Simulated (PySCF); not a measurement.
# SO2 (sulfur dioxide) at SVWN5/STO-6G

What is the vertical singlet–triplet gap of SO2 (sulfur dioxide) at SVWN5/STO-6G? The job is set up through a Python script.

The calculation is run with PySCF 2.14.0.

20 further runs of the same task are left out: 9 that didn't finish, 11 set aside as unsound or not needed.

**Experimental background.**

In its ground state SO$_2$ is a bent molecule with two equivalent, short S–O bonds of multiple-bond character, whose motions are a symmetric stretch $\nu_1$, a bend $\nu_2$ and an antisymmetric stretch $\nu_3$.

For the ground state, FTIR absorption of 1000 µL/L SO$_2$ in SF$_6$ at about atmospheric pressure has its characteristic peak at $1360$ cm$^{-1}$ [2]. The source calls this the symmetrical stretch [2], but the position is that of $\nu_3$; $\nu_1$ lies well below it. The monomer in its stable site in solid argon at 10 K has $\nu_3$ at $1355.0$ cm$^{-1}$ [3], and the small difference may come from the matrix.

Most of the values here are for the excited $\tilde{C}\,^1B_2$ state. Its 0–0 origin, from rotationally resolved UV spectra of earlier work, is $42573.450 \pm 0.004$ cm$^{-1}$ (uncertainties for this state are $2\sigma$) [1]. This origin includes the change in zero-point energy, which puts it roughly 700 cm$^{-1}$ below the difference between the potential minima. The same earlier work gives $\nu_2 = 377.483 \pm 0.004$ cm$^{-1}$, and a Coriolis-deperturbed fit based on earlier data gives $\nu_1 = 960.047 \pm 0.019$ cm$^{-1}$ [1].

IR-UV double resonance fluorescence in a supersonic jet places the $\nu_3$ fundamental at $212.576 \pm 0.006$ cm$^{-1}$ and the deperturbed levels $(0,0,3)$ and $(0,0,5)$ at $890.943 \pm 0.011$ and $1595.795 \pm 0.013$ cm$^{-1}$ [1]. The step from one to three quanta is thus 678 cm$^{-1}$, more than three times the fundamental, so no harmonic ladder describes this mode. Combination levels include $(0,1,1)$ at $582.196 \pm 0.010$ cm$^{-1}$, also deperturbed, and $(1,0,1)$ at $1261.311 \pm 0.007$ cm$^{-1}$ [1].

The effective rotational constants of the $\tilde{C}$ zero-point level, again from earlier work, are $A = 1.15050 \pm 0.00009$, $B = 0.34751 \pm 0.00005$ and $C = 0.26537 \pm 0.00004$ cm$^{-1}$ [1]. With one quantum of $\nu_3$ they become $1.1474 \pm 0.0016$, $0.3444 \pm 0.0005$ and $0.2614 \pm 0.0004$ cm$^{-1}$ [1].

In the absorption band between 190 and 220 nm, trace SO$_2$ in SF$_6$ has a peak at $205.79$ nm, located from the common zero of first-derivative spectra taken with an excimer lamp [4]. It is a single vibronic feature and not a vertical excitation energy.

Double ionisation of an effusive jet by $40.81$ eV photons, followed by electron and ion coincidences, yields O$_2^+$ + S$^+$ with an onset at about $35.3$ eV and peak intensity at about $36.2$ eV [5]. The channel arises from dication states in the region of $^3B_1$, $^1B_1$ and $^1B_2$, and its onset is well above the thermodynamic threshold for ground-state products [5].

Sources

[1] "Observation of b$_2$ symmetry vibrational levels of the SO$_2$ $\tilde{\mbox{C}}$ $^1$B$_2$ state: Vibrational level staggering, Coriolis interactions, and rotation-vibration constants" (2016, arXiv:1604.06817)
[2] "Electrochemical and Infrared Absorption Spectroscopy Detection of SF6 Decomposition Products" (2017, doi:10.3390/s17112627)
[3] "Structure and IR Spectroscopic Properties of HNCO Complexes with SO2 Isolated in Solid Argon" (2021, doi:10.3390/molecules26216441)
[4] "Application of Excimer Lamp in Quantitative Detection of SF6 Decomposition Component SO2" (2021, doi:10.3390/s21248165)
[5] "Abiotic molecular oxygen production -- ionic pathway from sulphur dioxide" (2021, arXiv:2108.12672)

This is context; the session makes no direct comparison.

### Step 1. The molecule

The species is SO2 (3 atoms), meant as a singlet with charge 0. SMILES: `O=S=O`. The coordinates come from a GFN2-xTB relaxation.

Bond lengths: O1–S2 1.434 Å, S2–O3 1.434 Å. Angles: O1–S2–O3 116.4°.

### Step 2. The energy at SVWN5/STO-6G

Input file run.py:

```python
# O=S=O
from pyscf import gto, dft

mol = gto.Mole()
mol.atom = '''
O     -1.833507     1.189866    -0.867479
S      0.529180     0.701863     0.366777
O      1.304327    -1.891729     0.500702
'''
mol.verbose = 3
mol.basis = 'sto-6g'
mol.max_memory = 1860
mol.unit = 'bohr'
mol.build()

mf = dft.RKS(mol)
mf.xc = 'svwn'
mf.conv_tol = 1e-10
mf.grids.level = 5
mf.kernel()
if not mf.converged:
    mf = mf.newton().run(mf.mo_coeff, mf.mo_occ)

e_final = mf.e_tot
print(f'total energy: {e_final:.8f} hartree')
```

Run with:

```bash
$ OMP_NUM_THREADS=1 python run.py
```

Log:

```text
converged SCF energy = -543.906772463722
total energy: -543.90677246 hartree
```

It took 2.1 s on 1 thread of Arm Neoverse V1, shared host; peak memory 0.14 GiB.

### Step 3. The triplet at the same level

Input file calc.py:

```python
from pyscf import gto, dft

mol = gto.Mole()
mol.atom = '''
O       -0.970250       0.629650      -0.459050
S        0.280030       0.371410       0.194090
O        0.690220      -1.001060       0.264960
'''
mol.max_memory = 1860
mol.spin = 2
mol.verbose = 3
mol.basis = 'sto-6g'
mol.build()

mf = dft.UKS(mol, xc='svwn')
mf.conv_tol = 1e-10
mf.grids.level = 5
mf.kernel()
if not mf.converged:
    mf = mf.newton().run(mf.mo_coeff, mf.mo_occ)

e_tot = mf.e_tot
print(f'total energy: {e_tot:.8f} hartree')
```

Run with:

```bash
$ OMP_NUM_THREADS=1 python calc.py
```

Log:

```text
WARN: HOMO -0.123373987344097 >= LUMO -0.287179965195085

WARN: HOMO 0.104766803042014 >= LUMO 0.0623949287197814

WARN: HOMO 0.00651637559785118 >= LUMO -0.0699529694320291

WARN: HOMO -0.00234487052391918 >= LUMO -0.0779265775557759

WARN: HOMO -0.00228480240430529 >= LUMO -0.0779019410191661

WARN: HOMO -0.00160173012125087 >= LUMO -0.0771781919440195

WARN: HOMO -0.00164567164633378 >= LUMO -0.0772108747427495

WARN: HOMO -0.00164936954700901 >= LUMO -0.0772139959510741

WARN: HOMO -0.00164913422676233 >= LUMO -0.0772139800788687

WARN: HOMO -0.00164917871544334 >= LUMO -0.0772140903261458

converged SCF energy = -543.827650108354  <S^2> = 2.0014967  2S+1 = 3.0009976
total energy: -543.82765011 hartree
```

Run time: 2.6 s. Hardware: 1 thread of Arm Neoverse V1, shared host; peak memory 0.14 GiB.

### Step 4. Summary of results

At SVWN5/STO-6G:

| quantity | value |
| --- | --- |
| singlet: total energy | -543.90677 Eh |
| singlet: dipole moment | 1.38 D |
| singlet: HOMO energy | -2.09 eV |
| singlet: LUMO energy | 0.15 eV |
| singlet: HOMO–LUMO gap | 2.25 eV |
| triplet: total energy | -543.82765 Eh |
| triplet: dipole moment | 1.08 D |
| triplet: HOMO energy (highest over α and β) | -0.04 eV |
| triplet: ⟨S²⟩ | 2.001 |
| vertical energy of the triplet above the singlet | 2.153 eV |

In words: At this shape the triplet lies 2.15 eV (208 kJ/mol) above the singlet. In a minimal basis such a difference can be off by several eV, whatever the method. Mulliken charges (singlet) run from -0.36 on O1 to +0.73 on S2; they depend strongly on the basis. Mulliken charges (triplet) run from -0.32 on O1 to +0.64 on S2; they depend strongly on the basis.
